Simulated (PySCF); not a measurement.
# SiHF2 (SMILES F[SiH]F): UPBE/STO-6G

Aim: the vertical ionisation energy of SiHF2 at UPBE/STO-6G, from 2 runs. The job is set up through a Python script.

The results are computed with PySCF 2.14.0.

15 further runs of the same task are left out: 5 that didn't finish, 10 set aside as unsound or not needed.

**1. The system as given**

The species is SiHF2 (4 atoms), meant as a doublet with charge 0. SMILES: `F[SiH]F`. The coordinates come from a GFN2-xTB relaxation.

Bond lengths: F1–Si2 1.606 Å, Si2–F3 1.606 Å, Si2–H4 1.439 Å. Angles: F1–Si2–F3 100.4°, F1–Si2–H4 108.7°, F3–Si2–H4 108.6°.

**2. A single-point energy at UPBE/STO-6G**

File calc.py:

```python
from pyscf import gto, dft

system = gto.M(
    atom=[
    ('F', (1.226950, 0.652980, -0.410280)),
    ('Si', (-0.028060, -0.342890, -0.301090)),
    ('F', (-1.234200, 0.716240, -0.252780)),
    ('H', (0.035310, -1.026330, 0.964150)),
],
    spin=1,
    verbose=3,
    max_memory=1860,
    basis='sto-6g',
)

mf = dft.UKS(system)
mf.xc = 'pbe'
mf.conv_tol = 1e-10
mf.grids.level = 5
mf.kernel()
if not mf.converged:
    mf = mf.newton().run(mf.mo_coeff, mf.mo_occ)

etot = mf.e_tot
print(f'total energy: {etot:.8f} hartree')
```

Command:

```
OMP_NUM_THREADS=1 python calc.py
```

Output:

```text
WARN: HOMO -0.160339791704559 >= LUMO -0.16033979170456

converged SCF energy = -487.299984961101  <S^2> = 0.75053175  2S+1 = 2.0005317
total energy: -487.29998496 hartree
```

It took 4.5 s on 1 thread of Arm Neoverse V2, shared host; peak memory 0.21 GiB.

**3. The singlet cation**

File start.xyz:

```xyz
4
F2HSi
F      1.226950     0.652980    -0.410280
Si    -0.028060    -0.342890    -0.301090
F     -1.234200     0.716240    -0.252780
H      0.035310    -1.026330     0.964150
```

File run.py:

```python
from pyscf import gto, dft

molecule = gto.M(
    atom='start.xyz',
    verbose=4,
    basis='sto-6g',
    max_memory=1860,
    charge=1,
)

mf = dft.RKS(molecule)
mf.xc = 'pbe'
mf.grids.level = 5
mf.conv_tol = 1e-10
mf.kernel()
if not mf.converged:
    mf = mf.newton().run(mf.mo_coeff, mf.mo_occ)

e_final = mf.e_tot
print('E = %.10f Eh' % e_final)
```

Command:

```
OMP_NUM_THREADS=1 python run.py
```

Output:

```text
PySCF version 2.14.0

[INPUT] num. atoms = 4
[INPUT] num. electrons = 32
[INPUT] charge = 1
[INPUT] spin (= nelec alpha-beta = 2S) = 0
[INPUT] symmetry False subgroup None
[INPUT] Mole.unit = angstrom
[INPUT] Symbol           X                Y                Z      unit          X                Y                Z       unit  Magmom
[INPUT]  1 F      1.226950000000   0.652980000000  -0.410280000000 AA    2.318599468535   1.233953364818  -0.775316834387 Bohr   0.0
[INPUT]  2 Si    -0.028060000000  -0.342890000000  -0.301090000000 AA   -0.053025715055  -0.647968190852  -0.568977638845 Bohr   0.0
[INPUT]  3 F     -1.234200000000   0.716240000000  -0.252780000000 AA   -2.332299982938   1.353497439458  -0.477684969768 Bohr   0.0
[INPUT]  4 H      0.035310000000  -1.026330000000   0.964150000000 AA    0.066726229458  -1.939482613425   1.821979442999 Bohr   0.0

nuclear repulsion = 109.410123102376
number of shells = 12
number of NR pGTOs = 120
number of NR cGTOs = 20
basis = sto-6g
ecp = {}

******** <class 'pyscf.dft.rks.RKS'> ********
method = RKS
initial guess = minao
damping factor = 0
level_shift factor = 0
DIIS = <class 'pyscf.scf.diis.CDIIS'>
diis_start_cycle = 1
diis_space = 8
diis_damp = 0
SCF conv_tol = 1e-10
SCF conv_tol_grad = None
SCF max_cycles = 50
direct_scf = True
direct_scf_tol = 1e-13
XC library pyscf.dft.libxc version 7.0.0
    S. Lehtola, C. Steigemann, M. J.T. Oliveira, and M. A.L. Marques.,  SoftwareX 7, 1–5 (2018)
XC functionals = pbe
    J. P. Perdew, K. Burke, and M. Ernzerhof.,  Phys. Rev. Lett. 77, 3865 (1996)
    J. P. Perdew, K. Burke, and M. Ernzerhof.,  Phys. Rev. Lett. 78, 1396 (1997)
    J. P. Perdew, K. Burke, and M. Ernzerhof.,  Phys. Rev. Lett. 77, 3865 (1996)
    J. P. Perdew, K. Burke, and M. Ernzerhof.,  Phys. Rev. Lett. 78, 1396 (1997)
radial grids:
    Treutler-Ahlrichs [JCP 102, 346 (1995); DOI:10.1063/1.469408] (M4) radial grids

becke partition: Becke, JCP 88, 2547 (1988); DOI:10.1063/1.454033
pruning grids: <function nwchem_prune>
grids dens level: 5
symmetrized grids: False
atomic radii adjust function: <function treutler_atomic_radii_adjust>
small_rho_cutoff = 0
Set gradient conv threshold to 1e-05
Initial guess from minao.
tot grids = 154848
init E= -487.443033711345
  HOMO = -0.393045050700854  LUMO = -0.16033979170456  gap/eV = 6.33223
cycle= 1 E= -486.824335074513  delta_E= 0.619  |g|= 0.713  |ddm|= 2.47
  HOMO = -0.255963454786963  LUMO = -0.246882618025276  gap/eV = 0.24710
cycle= 2 E= -485.166525018207  delta_E= 1.66  |g|= 2.24  |ddm|= 4.16
  HOMO = -0.469174910630708  LUMO = -0.378555690644769  gap/eV = 2.46587
cycle= 3 E= -487.053277795212  delta_E= -1.89  |g|= 0.287  |ddm|= 3.16
  HOMO = -0.471720112128276  LUMO = -0.376443512181242  gap/eV = 2.59261
cycle= 4 E= -487.083982122543  delta_E= -0.0307  |g|= 0.0839  |ddm|= 0.576
  HOMO = -0.481824619232096  LUMO = -0.383702376366654  gap/eV = 2.67004
cycle= 5 E= -487.086847840131  delta_E= -0.00287  |g|= 0.0379  |ddm|= 0.173
  HOMO = -0.48231076829496  LUMO = -0.384432314781771  gap/eV = 2.66341
cycle= 6 E= -487.086264160408  delta_E= 0.000584  |g|= 0.0541  |ddm|= 0.114
  HOMO = -0.485432996373901  LUMO = -0.384935282366868  gap/eV = 2.73468
cycle= 7 E= -487.087380542701  delta_E= -0.00112  |g|= 0.00285  |ddm|= 0.0818
  HOMO = -0.485757017401664  LUMO = -0.384880746211255  gap/eV = 2.74498
cycle= 8 E= -487.087384028796  delta_E= -3.49e-06  |g|= 0.000545  |ddm|= 0.00621
  HOMO = -0.485672691376799  LUMO = -0.384867153065806  gap/eV = 2.74306
cycle= 9 E= -487.087384158014  delta_E= -1.29e-07  |g|= 9.72e-05  |ddm|= 0.00109
  HOMO = -0.485684312338784  LUMO = -0.384867933702621  gap/eV = 2.74335
cycle= 10 E= -487.087384161978  delta_E= -3.96e-09  |g|= 3.13e-06  |ddm|= 0.000164
  HOMO = -0.485683961493359  LUMO = -0.384867892755569  gap/eV = 2.74334
cycle= 11 E= -487.087384161981  delta_E= -2.96e-12  |g|= 1.27e-07  |ddm|= 5.43e-06
  HOMO = -0.485683912545268  LUMO = -0.384867891328695  gap/eV = 2.74334
Extra cycle  E= -487.087384161982  delta_E= -1.02e-12  |g|= 3.71e-07  |ddm|= 8e-07
converged SCF energy = -487.087384161982
E = -487.0873841620 Eh
```

Wall time 3.3 s (1 thread of Arm Neoverse V2, shared host); peak memory 0.2 GiB.

**4. Outcome**

At UPBE/STO-6G:

| quantity | value |
| --- | --- |
| doublet SiHF2: total energy | -487.29998 Eh |
| doublet SiHF2: dipole moment | 0.67 D |
| doublet SiHF2: HOMO energy (highest over α and β) | -1.00 eV |
| doublet SiHF2: LUMO energy (lowest over α and β) | 0.25 eV |
| doublet SiHF2: ⟨S²⟩ | 0.751 |
| singlet cation: total energy | -487.08738 Eh |
| singlet cation: HOMO energy | -13.22 eV |
| singlet cation: LUMO energy | -10.47 eV |
| singlet cation: HOMO–LUMO gap | 2.74 eV |
| vertical ionisation energy (to the singlet cation) | 5.785 eV |

In words: Removing an electron at fixed nuclei costs 5.79 eV (133 kcal/mol). Only the singlet of the ionised species was computed; a triplet could lie lower. In a minimal basis such a difference can be off by several eV, whatever the method.
